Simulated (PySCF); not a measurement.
# BNH3 (SMILES B[NH]) at UPBE0/STO-6G

Aim: the energy change on altering one bond length of BNH3 at UPBE0/STO-6G, from 2 runs. 

The calculation is run with PySCF 2.14.0.

9 further runs of the same task are left out: 9 set aside as unsound or not needed.

**1. The molecule**

BNH3: 5 atoms, total charge 0, spin state doublet. SMILES: `B[NH]`. The shape is that of a PBE0-D4/def2-TZVP optimisation.

Bond lengths: B1–N2 1.329 Å, B1–H3 1.210 Å, B1–H4 1.204 Å, N2–H5 0.999 Å. Angles: B1–N2–H5 163.9°, N2–B1–H3 118.8°, N2–B1–H4 121.2°, H3–B1–H4 119.9°.

**2. The energy at UPBE0/STO-6G**

Input file calc.py:

```python
from pyscf import gto, dft

molecule = gto.M(
    atom='''
B   -0.310800  -0.370100  -0.091600
N    0.531200   0.655200  -0.019800
H   -0.414800  -1.107400   0.862500
H   -0.964100  -0.573100  -1.081900
H    1.208400   1.321700   0.289300
''',
    basis='sto-6g',
    verbose=3,
    max_memory=1860,
    spin=1,
    charge=0,
)

calc0 = dft.UKS(molecule, xc='pbe0')
calc0.grids.level = 5
calc0.conv_tol = 1e-10
calc0.kernel()
if not calc0.converged:
    calc0 = calc0.newton().run(calc0.mo_coeff, calc0.mo_occ)

energy = calc0.e_tot
print('E = %.10f Eh' % energy)
```

On the command line:

```bash
$ OMP_NUM_THREADS=1 python calc.py
```

Standard output:

```text
converged SCF energy = -80.9969171513964  <S^2> = 0.75954704  2S+1 = 2.0095244
E = -80.9969171514 Eh
```

It took 3 s on 1 thread of AMD EPYC 9R14 (Zen 4), shared host; peak memory 0.18 GiB.

**3. The distorted shape, same level**

Input file run.py:

```python
from pyscf import gto, dft

mol = gto.M(
    atom=[
    ('B', (-0.258799, -0.001446, -0.568656)),
    ('N', (0.583201, 1.023854, -0.496856)),
    ('H', (-0.414800, -1.107400, 0.862500)),
    ('H', (-0.912099, -0.204446, -1.558956)),
    ('H', (1.260401, 1.690354, -0.187756)),
],
    max_memory=1860,
    verbose=4,
    spin=1,
    basis='sto-6g',
    charge=0,
)

myscf = dft.UKS(mol)
myscf.xc = 'pbe0'
myscf.grids.level = 5
myscf.conv_tol = 1e-10
myscf.kernel()
if not myscf.converged:
    myscf = myscf.newton().run(myscf.mo_coeff, myscf.mo_occ)

energy = myscf.e_tot
print('E(%s) = %.9f' % ('PBE0', energy))
```

On the command line:

```bash
$ OMP_NUM_THREADS=1 python run.py
```

Standard output:

```text
PySCF version 2.14.0

[INPUT] num. atoms = 5
[INPUT] num. electrons = 15
[INPUT] charge = 0
[INPUT] spin (= nelec alpha-beta = 2S) = 1
[INPUT] symmetry False subgroup None
[INPUT] Mole.unit = angstrom
[INPUT] Symbol           X                Y                Z      unit          X                Y                Z       unit  Magmom
[INPUT]  1 B     -0.258799000000  -0.001446000000  -0.568656000000 AA   -0.489059231311  -0.002732543976  -1.074604099091 Bohr   0.0
[INPUT]  2 N      0.583201000000   1.023854000000  -0.496856000000 AA    1.102090165572   1.934803651540  -0.938921763347 Bohr   0.0
[INPUT]  3 H     -0.414800000000  -1.107400000000   0.862500000000 AA   -0.783858396470  -2.092682710343   1.629888782437 Bohr   0.0
[INPUT]  4 H     -0.912099000000  -0.204446000000  -1.558956000000 AA   -1.723617308490  -0.386346947263  -2.945999880247 Bohr   0.0
[INPUT]  5 H      1.260401000000   1.690354000000  -0.187756000000 AA    2.381812697128   3.194306113563  -0.354807418244 Bohr   0.0

nuclear repulsion = 26.0127188773811
number of shells = 9
number of NR pGTOs = 78
number of NR cGTOs = 13
basis = sto-6g
ecp = {}

******** <class 'pyscf.dft.uks.UKS'> ********
method = UKS
initial guess = minao
damping factor = 0
level_shift factor = 0
DIIS = <class 'pyscf.scf.diis.CDIIS'>
diis_start_cycle = 1
diis_space = 8
diis_damp = 0
SCF conv_tol = 1e-10
SCF conv_tol_grad = None
SCF max_cycles = 50
direct_scf = True
direct_scf_tol = 1e-13
number electrons alpha = 8  beta = 7
XC library pyscf.dft.libxc version 7.0.0
    S. Lehtola, C. Steigemann, M. J.T. Oliveira, and M. A.L. Marques.,  SoftwareX 7, 1–5 (2018)
XC functionals = pbe0
radial grids:
    Treutler-Ahlrichs [JCP 102, 346 (1995); DOI:10.1063/1.469408] (M4) radial grids

becke partition: Becke, JCP 88, 2547 (1988); DOI:10.1063/1.454033
pruning grids: <function nwchem_prune>
grids dens level: 5
symmetrized grids: False
atomic radii adjust function: <function treutler_atomic_radii_adjust>
small_rho_cutoff = 0
Set gradient conv threshold to 1e-05
tot grids = 155896
init E= -80.8640591988337
[... the frontier-level lines of each cycle are left out ...]

cycle= 1 E= -80.8320747729107  delta_E= 0.032  |g|= 0.308  |ddm|= 1.88
cycle= 2 E= -80.5499006671905  delta_E= 0.282  |g|= 0.757  |ddm|= 1.16
cycle= 3 E= -80.9038387911523  delta_E= -0.354  |g|= 0.0469  |ddm|= 0.805
cycle= 4 E= -80.9064876410665  delta_E= -0.00265  |g|= 0.0268  |ddm|= 0.12
cycle= 5 E= -80.9074135181067  delta_E= -0.000926  |g|= 0.00926  |ddm|= 0.0596
cycle= 6 E= -80.9076286393582  delta_E= -0.000215  |g|= 0.00274  |ddm|= 0.0401
cycle= 7 E= -80.907651835019  delta_E= -2.32e-05  |g|= 0.00103  |ddm|= 0.0128
cycle= 8 E= -80.9076559934788  delta_E= -4.16e-06  |g|= 0.000181  |ddm|= 0.00625
cycle= 9 E= -80.9076561331426  delta_E= -1.4e-07  |g|= 5.41e-05  |ddm|= 0.00121
cycle= 10 E= -80.9076561399694  delta_E= -6.83e-09  |g|= 2.82e-05  |ddm|= 0.000204
cycle= 11 E= -80.9076561421133  delta_E= -2.14e-09  |g|= 9.3e-06  |ddm|= 0.000139
cycle= 12 E= -80.9076561423113  delta_E= -1.98e-10  |g|= 1.03e-06  |ddm|= 4.9e-05
cycle= 13 E= -80.9076561423138  delta_E= -2.5e-12  |g|= 5.6e-07  |ddm|= 3.75e-06
Extra cycle  E= -80.9076561423142  delta_E= -3.98e-13  |g|= 6.74e-07  |ddm|= 1.82e-06
converged SCF energy = -80.9076561423142  <S^2> = 0.81426081  2S+1 = 2.0632603
E(PBE0) = -80.907656142
```

Run time: 3.6 s. Hardware: 1 thread of AMD EPYC 9R14 (Zen 4), shared host; peak memory 0.18 GiB.

**4. Outcome**

Level: UPBE0/STO-6G.

| quantity | value |
| --- | --- |
| first shape: total energy | -80.99692 Eh |
| first shape: dipole moment | 1.83 D |
| first shape: HOMO energy (highest over α and β) | -6.01 eV |
| first shape: LUMO energy (lowest over α and β) | -0.13 eV |
| first shape: ⟨S²⟩ | 0.760 |
| distorted shape: total energy | -80.90766 Eh |
| distorted shape: dipole moment | 1.44 D |
| distorted shape: HOMO energy (highest over α and β) | -5.67 eV |
| distorted shape: LUMO energy (lowest over α and β) | -0.36 eV |
| distorted shape: ⟨S²⟩ | 0.814 |
| energy change with the B1–H3 bond stretched from 1.210 to 1.815 Å | 2.429 eV |

With the B1–H3 bond stretched from 1.210 to 1.815 Å the energy rises by 2.43 eV (234 kJ/mol). The first shape isn't relaxed at this level, so the change isn't measured from a minimum. The minimal basis adds a large error of its own.
